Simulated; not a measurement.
# BHO (singlet): one geometry, many settings at distance B1–O2 = 1.097 Å

What do other methods and options give for BHO (singlet) at this geometry, and how long do they take?

Program: an electronic-structure code, Gaussian basis. Level of theory: the settings change from run to run. These are calculated values, not measurements.

22 further runs of the same task are left out: 8 for a known fault of the program, 8 that didn't finish, 6 set aside as unsound or not needed.

## Step 1: The system

The geometry derives from a PBE0/def2-TZVP stationary point (not a proven minimum). One bond is set to the value named and the two fragments are kept rigid.

3 atoms, charge 0, spin multiplicity 1.

Atoms are counted from 1 here; the program's logs count them from 0.

Bond lengths: B1–O2 1.097 Å, B1–H3 1.173 Å. Angles: O2–B1–H3 180.0°.

As a file:

```
B     0.0000    0.0000   -0.0252
O     0.0000    0.0000   -1.1222
H     0.0000    0.0000    1.1475
```

## Step 2: MP2 on RHF/6-31G

File in.yaml:

```yaml
crystal:
  periodic: [false, false, false]
  atoms:
    - {symbol: B, position_ang: [0.000000, 0.000000, -0.025236]}
    - {symbol: O, position_ang: [0.000000, 0.000000, -1.122236]}
    - {symbol: H, position_ang: [0.000000, 0.000000, 1.147471]}
basis:
  gaussian: {orbitals: 6-31G}
magnetization: {spin_polarized: false}
correlation: {method: mp2, electrons: outside_noble_gas}
accuracy: high
output: {forces: true}
```

Command:

```sh
$ dft run in.yaml --threads 1 --pin off --events-out ev --progress --plain --max-ram 2393MiB
```

Standard output:

```text
Functional definition: HF
  name "HF"
  cite "Fock, Z. Phys. 61, 126 (1930) doi:10.1007/BF01340294"
  parent pbe
  exchange = exact_x
  correlation = 0
404 factors; integrals over basis functions are off by at most 3.1e-9 eV
mean field evaluation 1: about -2720.3097 eV, gradient 4.0e1 eV
mean field evaluation 2: about -2720.3158 eV, gradient 4.0e1 eV
mean field evaluation 4: about -2723.6988 eV, gradient 1.8e0 eV
mean field evaluation 8: about -2723.7178 eV, gradient 1.4e-5 eV
mean field evaluation 16: about -2723.7178 eV, gradient 1.4e-8 eV
mean field -2723.71781732 eV, -100.0947835842 hartree, gradient 1.4e-8 eV, S^2 0.000000; 0 other end points of the search recorded, 0 dependent functions left out
2 core orbitals not correlated: weight in the atoms' cores, before any rotation towards them, 1.000 or more for the frozen orbitals, at most 0.000 for the correlated occupied ones
reference -2723.71781732 eV, -100.0947835842 hartree; 5, 5 occupied and 13, 13 virtual orbitals, 404 factors
second order -4.90262304 eV of doubles, -0.00000000 eV of singles
the calculation of the forces begins
Total energy: -2728.62044036 eV, -100.2749516577 hartree
Atom 0 at     0.000000     0.000000    -0.025236 Å, force    -0.000000     0.000000    17.455490 eV/Å
Atom 1 at     0.000000     0.000000    -1.122236 Å, force     0.000000    -0.000000   -17.174638 eV/Å
Atom 2 at     0.000000     0.000000     1.147471 Å, force     0.000000    -0.000000    -0.280852 eV/Å
Dipole moment:     0.000000     0.000000     0.445721 e Å
```

It took 0.3 s on 1 thread of Intel Xeon Platinum 8375C at 2.90GHz, shared host.

## Step 3: CASCI(4,2)/6-31G

in.yaml: that of step 2 with these lines changed.

```diff
@@ -8,5 +8,3 @@
   gaussian: {orbitals: 6-31G}
-magnetization: {spin_polarized: false}
-correlation: {method: mp2, electrons: outside_noble_gas}
+correlation: {active_space: {window: {electrons: 4, orbitals: 2}, fixed_orbitals: true}}
 accuracy: high
-output: {forces: true}
```

Launched as before.

Standard output:

```text
Functional definition: HF
  name "HF"
  cite "Fock, Z. Phys. 61, 126 (1930) doi:10.1007/BF01340294"
  parent pbe
  exchange = exact_x
  correlation = 0
404 factors; integrals over basis functions are off by at most 3.1e-9 eV
mean field evaluation 1: about -2720.3097 eV, gradient 4.0e1 eV
mean field evaluation 2: about -2720.3158 eV, gradient 4.0e1 eV
mean field evaluation 4: about -2723.6988 eV, gradient 1.8e0 eV
mean field evaluation 8: about -2723.7178 eV, gradient 1.4e-5 eV
mean field evaluation 16: about -2723.7178 eV, gradient 1.4e-8 eV
mean field -2723.71781732 eV, -100.0947835842 hartree, gradient 1.4e-8 eV, S^2 0.000000; 0 other end points of the search recorded, 0 dependent functions left out
reference -2723.71781732 eV, -100.0947835842 hartree; 7, 7 occupied and 13, 13 virtual orbitals, 404 factors
state -2723.71781732 eV, -100.0947835842 hartree
Total energy: -2723.71781732 eV, -100.0947835842 hartree
```

Wall time 0.21 s (1 thread of Intel Xeon Platinum 8375C at 2.90GHz, shared host).

From the report: 1 determinant; active occupations 2.00, 2.00. With so small a space the active step adds no correlation: the energy is the mean field's.

## Step 4: CCSD/6-31G

in.yaml: that of step 3 with these lines changed.

```diff
@@ -8,3 +8,5 @@
   gaussian: {orbitals: 6-31G}
-correlation: {active_space: {window: {electrons: 4, orbitals: 2}, fixed_orbitals: true}}
-accuracy: high
+magnetization: {spin_polarized: true, initial_magnetization: 0}
+hamiltonian: {xc: {name: B3LYP}}
+correlation: {method: ccsd, electrons: outside_noble_gas}
+output: {forces: true}
```

Launched as before.

Standard output (excerpt; [...] marks lines left out):

```text
Functional definition: B3LYP
  name "B3LYP"
  cite "Stephens, Devlin, Chabalowski & Frisch, J. Phys. Chem. 98, 11623 (1994) doi:10.1021/j100096a001"
  cite "Becke, Phys. Rev. A 38, 3098 (1988) doi:10.1103/PhysRevA.38.3098"
  cite "Lee, Yang & Parr, Phys. Rev. B 37, 785 (1988) doi:10.1103/PhysRevB.37.785"
  cite "Vosko, Wilk & Nusair, Can. J. Phys. 58, 1200 (1980) doi:10.1139/p80-159"
[...]
233 factors; integrals over basis functions are off by at most 1.9e-4 eV
[...]
a density is far from that of the atoms, so the factors are made again for it
252 factors; integrals over basis functions are off by at most 4.3e-5 eV
[...]
mean field -2738.82557756 eV, -100.6499835327 hartree, gradient 1.9e-6 eV, S^2 0.000000; 1 other end points of the search recorded, 0 dependent functions left out
2 core orbitals not correlated: weight in the atoms' cores, before any rotation towards them, 1.000 or more for the frozen orbitals, at most 0.000 for the correlated occupied ones
reference -2723.50994597 eV, -100.0871444530 hartree; 5, 5 occupied and 13, 13 virtual orbitals, 252 factors
second order -5.17058016 eV of doubles, -0.16584738 eV of singles
cycle   1  -4.86565634 eV  change    4.6e-1 eV  update   8.9e-2
[...]
cycle  10  -5.15733876 eV  change    1.8e-6 eV  update   1.0e-6
[...]
Total energy: -2728.66728473 eV, -100.2766731568 hartree
Atom 0 at     0.000000     0.000000    -0.025236 Å, force     0.000000    -0.000000    16.422796 eV/Å
Atom 1 at     0.000000     0.000000    -1.122236 Å, force    -0.000000    -0.000000   -16.340245 eV/Å
Atom 2 at     0.000000     0.000000     1.147471 Å, force    -0.000000    -0.000000    -0.082551 eV/Å
Dipole moment:    -0.000000     0.000000     0.472969 e Å
```

Wall time 2 s (1 thread of Intel Xeon Platinum 8375C at 2.90GHz, shared host).

From the report: ⟨S²⟩ of the determinant 0.000 (pure singlet: 0.00); correlation -5.1573 eV; T1 0.007; largest double amplitude 0.07. The orbitals are Kohn-Sham ones, so correlation energy and T1 don't compare with those on Hartree-Fock orbitals.

## Step 5: MP2 on RHF/6-31G

File in.yaml:

```yaml
crystal:
  periodic: [false, false, false]
  atoms:
    - {symbol: B, position_ang: [0.000000, 0.000000, -0.025236]}
    - {symbol: O, position_ang: [0.000000, 0.000000, -1.122236]}
    - {symbol: H, position_ang: [0.000000, 0.000000, 1.147471]}
basis:
  gaussian: {orbitals: 6-31G}
magnetization: {spin_polarized: false}
hamiltonian: {pseudopotentials: {relativity: scalar}}
correlation: {method: mp2, electrons: outside_noble_gas}
scf: {lower_state_search: off}
```

Launched as before.

Standard output (excerpt; [...] marks lines left out):

```text
Functional definition: HF
  name "HF"
  cite "Fock, Z. Phys. 61, 126 (1930) doi:10.1007/BF01340294"
  parent pbe
[...]
233 factors; integrals over basis functions are off by at most 1.9e-4 eV
[...]
mean field -2725.22707307 eV, -100.1502477099 hartree, gradient 2.3e-6 eV, S^2 0.000000; 0 other end points of the search recorded, 0 dependent functions left out
2 core orbitals not correlated: weight in the atoms' cores, before any rotation towards them, 1.000 or more for the frozen orbitals, at most 0.000 for the correlated occupied ones
reference -2725.22707307 eV, -100.1502477099 hartree; 5, 5 occupied and 13, 13 virtual orbitals, 233 factors
second order -4.90370887 eV of doubles, -0.00000000 eV of singles
Total energy: -2730.13078194 eV, -100.3304556870 hartree
Relativity: scalar
Checks for a lower state left out: stability, starts, cluster_reference, orbital_swaps, neighbouring_geometries, increment
```

Run time: 0.21 s. Hardware: 1 thread of Intel Xeon Platinum 8375C at 2.90GHz, shared host.

## Step 6: BCCD on RHF/6-31G

in.yaml: that of step 5 with these lines changed.

```diff
@@ -9,4 +9,2 @@
 magnetization: {spin_polarized: false}
-hamiltonian: {pseudopotentials: {relativity: scalar}}
-correlation: {method: mp2, electrons: outside_noble_gas}
-scf: {lower_state_search: off}
+correlation: {method: bccd, electrons: outside_noble_gas}
```

Launched as before.

Standard output (excerpt; [...] marks lines left out):

```text
Functional definition: HF
  name "HF"
  cite "Fock, Z. Phys. 61, 126 (1930) doi:10.1007/BF01340294"
  parent pbe
[...]
233 factors; integrals over basis functions are off by at most 1.9e-4 eV
[...]
mean field -2723.71767893 eV, -100.0947784985 hartree, gradient 2.3e-6 eV, S^2 0.000000; 0 other end points of the search recorded, 0 dependent functions left out
2 core orbitals not correlated: weight in the atoms' cores, before any rotation towards them, 1.000 or more for the frozen orbitals, at most 0.000 for the correlated occupied ones
reference -2723.71767893 eV, -100.0947784985 hartree; 5, 5 occupied and 13, 13 virtual orbitals, 233 factors
second order -4.90255768 eV of doubles, -0.00000000 eV of singles
cycle   1  -4.70565709 eV  change    2.0e-1 eV  update   8.5e-2
[...]
cycle   9  -4.97448400 eV  change   -5.4e-6 eV  update   5.9e-6
Total energy: -2728.69216293 eV, -100.2775874138 hartree
```

Wall time 0.43 s (1 thread of Intel Xeon Platinum 8375C at 2.90GHz, shared host).

From the report: correlation -4.9745 eV; largest double amplitude 0.07.

## Step 7: CCSD on UHF/6-31G*

in.yaml: that of step 6 with these lines changed.

```diff
@@ -7,4 +7,5 @@
 basis:
-  gaussian: {orbitals: 6-31G}
-magnetization: {spin_polarized: false}
-correlation: {method: bccd, electrons: outside_noble_gas}
+  gaussian: {orbitals: "6-31G*"}
+magnetization: {spin_polarized: true, initial_magnetization: 0}
+correlation: {method: ccsd, electrons: outside_noble_gas}
+output: {forces: true}
```

The command is unchanged.

Standard output (excerpt; [...] marks lines left out):

```text
Functional definition: HF
  name "HF"
  cite "Fock, Z. Phys. 61, 126 (1930) doi:10.1007/BF01340294"
  parent pbe
[...]
298 factors; integrals over basis functions are off by at most 7.0e-4 eV
[...]
mean field -2725.15421410 eV, -100.1475701921 hartree, gradient 1.2e-6 eV, S^2 0.000000; 0 other end points of the search recorded, 0 dependent functions left out
2 core orbitals not correlated: weight in the atoms' cores, before any rotation towards them, 1.000 or more for the frozen orbitals, at most 0.000 for the correlated occupied ones
reference -2725.15421410 eV, -100.1475701921 hartree; 5, 5 occupied and 25, 25 virtual orbitals, 298 factors
second order -6.69966151 eV of doubles, -0.00000000 eV of singles
cycle   1  -6.67447528 eV  change    2.5e-2 eV  update   7.7e-2
[...]
cycle  10  -6.93852441 eV  change    8.1e-7 eV  update   1.0e-6
[...]
Total energy: -2732.09273851 eV, -100.4025562612 hartree
Atom 0 at     0.000000     0.000000    -0.025236 Å, force    -0.000000    -0.000000    15.013574 eV/Å
Atom 1 at     0.000000     0.000000    -1.122236 Å, force     0.000000    -0.000000   -15.038568 eV/Å
Atom 2 at     0.000000     0.000000     1.147471 Å, force    -0.000000    -0.000000     0.024994 eV/Å
Dipole moment:     0.000000     0.000000     0.460059 e Å
```

It took 1.9 s on 1 thread of Intel Xeon Platinum 8375C at 2.90GHz, shared host.

From the report: ⟨S²⟩ of the determinant 0.000 (pure singlet: 0.00); correlation -6.9385 eV; T1 0.018; largest double amplitude 0.06.

## Step 8: HF/def2-TZVP

File in.yaml:

```yaml
crystal:
  periodic: [false, false, false]
  atoms:
    - {symbol: B, position_ang: [0.000000, 0.000000, -0.025236]}
    - {symbol: O, position_ang: [0.000000, 0.000000, -1.122236]}
    - {symbol: H, position_ang: [0.000000, 0.000000, 1.147471]}
basis:
  gaussian: {orbitals: def2-TZVP}
magnetization: {spin_polarized: false}
hamiltonian: {xc: hf}
scf: {lower_state_search: off}
output: {forces: true, orbitals: {seedname: orbitals}}
```

The command is unchanged.

Standard output (excerpt; [...] marks lines left out):

```text
Functional definition: HF
  name "HF"
  cite "Fock, Z. Phys. 61, 126 (1930) doi:10.1007/BF01340294"
  parent pbe
[...]
451 factors; their error is unknown
[...]
mean field -2726.37831480 eV, -100.1925550635 hartree, gradient 2.6e-6 eV, S^2 0.000000; 0 other end points of the search recorded, 0 dependent functions left out
[...]
reference -2726.37831480 eV, -100.1925550635 hartree; 7, 7 occupied and 61, 61 virtual orbitals, 451 factors
Total energy: -2726.37831480 eV, -100.1925550635 hartree
Atom 0 at     0.000000     0.000000    -0.025236 Å, force    -0.000000    -0.000000    11.686978 eV/Å
Atom 1 at     0.000000     0.000000    -1.122236 Å, force     0.000000     0.000000   -11.484193 eV/Å
Atom 2 at     0.000000     0.000000     1.147471 Å, force     0.000000    -0.000000    -0.202786 eV/Å
Dipole moment:     0.000000     0.000000     0.582111 e Å
Checks for a lower state left out: stability, starts, cluster_reference, orbital_swaps, neighbouring_geometries, increment
```

Wall time 0.55 s (1 thread of Intel Xeon Platinum 8375C at 2.90GHz, shared host).

## Step 9: BCCD/6-31G

File in.yaml:

```yaml
crystal:
  periodic: [false, false, false]
  atoms:
    - {symbol: B, position_ang: [0.000000, 0.000000, -0.025236]}
    - {symbol: O, position_ang: [0.000000, 0.000000, -1.122236]}
    - {symbol: H, position_ang: [0.000000, 0.000000, 1.147471]}
basis:
  gaussian: {orbitals: 6-31G}
magnetization: {spin_polarized: false}
hamiltonian: {xc: {name: PBE0}}
correlation: {method: bccd, electrons: valence}
```

Same command.

Standard output (excerpt; [...] marks lines left out):

```text
Functional definition: PBE0
  name "PBE0"
  cite "Adamo & Barone, J. Chem. Phys. 110, 6158 (1999) doi:10.1063/1.478522"
  cite "Perdew, Burke & Ernzerhof, Phys. Rev. Lett. 77, 3865 (1996) doi:10.1103/PhysRevLett.77.3865"
  parent pbe
[...]
233 factors; integrals over basis functions are off by at most 1.9e-4 eV
[...]
a density is far from that of the atoms, so the factors are made again for it
252 factors; integrals over basis functions are off by at most 4.3e-5 eV
[...]
mean field -2735.37217389 eV, -100.5230732885 hartree, gradient 9.2e-7 eV, S^2 0.000000; 1 other end points of the search recorded, 0 dependent functions left out
2 core orbitals not correlated: weight in the atoms' cores, before any rotation towards them, 1.000 or more for the frozen orbitals, at most 0.000 for the correlated occupied ones
reference -2723.54477426 eV, -100.0884243689 hartree; 5, 5 occupied and 13, 13 virtual orbitals, 252 factors
second order -5.14676102 eV of doubles, -0.14284261 eV of singles
cycle   1  -4.81703504 eV  change    4.6e-1 eV  update   9.6e-2
[...]
cycle   9  -5.12646079 eV  change   -5.3e-6 eV  update   6.4e-6
Total energy: -2728.67123505 eV, -100.2768183282 hartree
```

Run time: 0.87 s. Hardware: 1 thread of Intel Xeon Platinum 8375C at 2.90GHz, shared host.

From the report: correlation -5.1265 eV; largest double amplitude 0.07.

## Step 10: CCSD(T) on UHF/def2-mTZVP

File in.yaml:

```yaml
crystal:
  periodic: [false, false, false]
  atoms:
    - {symbol: B, position_ang: [0.000000, 0.000000, -0.025236]}
    - {symbol: O, position_ang: [0.000000, 0.000000, -1.122236]}
    - {symbol: H, position_ang: [0.000000, 0.000000, 1.147471]}
basis:
  gaussian: {orbitals: def2-mTZVP}
magnetization: {spin_polarized: true, initial_magnetization: 0}
hamiltonian: {pseudopotentials: {relativity: none}}
correlation: {method: ccsd_t, electrons: all}
accuracy: high
output: {forces: true}
```

Same command.

Standard output (excerpt; [...] marks lines left out):

```text
Functional definition: HF
  name "HF"
  cite "Fock, Z. Phys. 61, 126 (1930) doi:10.1007/BF01340294"
  parent pbe
[...]
782 factors; integrals over basis functions are off by at most 3.5e-9 eV
[...]
mean field -2726.21382311 eV, -100.1865101052 hartree, gradient 2.1e-8 eV, S^2 0.000000; 0 other end points of the search recorded, 0 dependent functions left out
reference -2726.21382311 eV, -100.1865101052 hartree; 7, 7 occupied and 39, 39 virtual orbitals, 782 factors
second order -8.19025240 eV of doubles, -0.00000000 eV of singles
cycle   1  -8.12580743 eV  change    6.4e-2 eV  update   7.8e-2
[...]
cycle  19  -8.41692296 eV  change   7.1e-11 eV  update  7.9e-10
perturbative correction -0.27172232 eV, -0.0099856112 hartree
[...]
Total energy: -2734.90246840 eV, -100.5058119300 hartree
Atom 0 at     0.000000     0.000000    -0.025236 Å, force    -0.000000    -0.000000    14.584999 eV/Å
Atom 1 at     0.000000     0.000000    -1.122236 Å, force     0.000000     0.000000   -14.458087 eV/Å
Atom 2 at     0.000000     0.000000     1.147471 Å, force     0.000000     0.000000    -0.126911 eV/Å
Dipole moment:    -0.000000    -0.000000     0.496903 e Å
```

It took 15 s on 1 thread of Intel Xeon Platinum 8375C at 2.90GHz, shared host; peak memory 0.28 GiB.

From the report: ⟨S²⟩ of the determinant 0.000 (pure singlet: 0.00); correlation -8.6886 eV; T1 0.015; largest double amplitude 0.03.

## Step 11: All runs side by side

Where basis and cores are those of an earlier FCI/6-31G run (-2728.8857 eV), and the state is the same kind, the miss against it is given.

| level | correlated | functions | energy (eV) | from FCI (meV) | time |
| --- | --- | --- | --- | --- | --- |
| MP2 on RHF/6-31G | outside noble gas | 20 | -2728.6204 | 265.2 | 0.3 s |
| CASCI(4,2)/6-31G |  | 20 | -2723.7178 | 5167.8 | 0.21 s |
| CCSD/6-31G (on B3LYP orbitals) | outside noble gas | 20 | -2728.6673 | 218.4 | 2 s |
| MP2 on RHF/6-31G (relativity set) | outside noble gas | 20 | -2730.1308 |  | 0.21 s |
| BCCD on RHF/6-31G | outside noble gas | 20 | -2728.6922 | 193.5 | 0.43 s |
| CCSD on UHF/6-31G* | outside noble gas | 32 | -2732.0927 |  | 1.9 s |
| HF/def2-TZVP |  | 68 | -2726.3783 |  | 0.55 s |
| BCCD/6-31G (on PBE0 orbitals) | valence | 20 | -2728.6712 | 214.4 | 0.87 s |
| CCSD(T) on UHF/def2-mTZVP | all | 46 | -2734.9025 |  | 15 s |

## Step 12: Outcome

| quantity | value |
| --- | --- |
| runs | 9 |
| quickest | CASCI(4,2)/6-31G, 0.21 s |
| slowest | CCSD(T) on UHF/def2-mTZVP, 15 s |

Total energies in different bases, with other cores or another treatment of relativity can't be set against each other. CCSD(T) on UHF/def2-mTZVP took 69 times as long as CASCI(4,2)/6-31G; the jobs differ in more than the method. Among the correlated runs with a miss given, it spans +193 to +265 meV. Hartree-Fock, CASSCF and CASCI lack dynamic correlation by design. Cores frozen from Kohn-Sham orbitals shift the total energy.
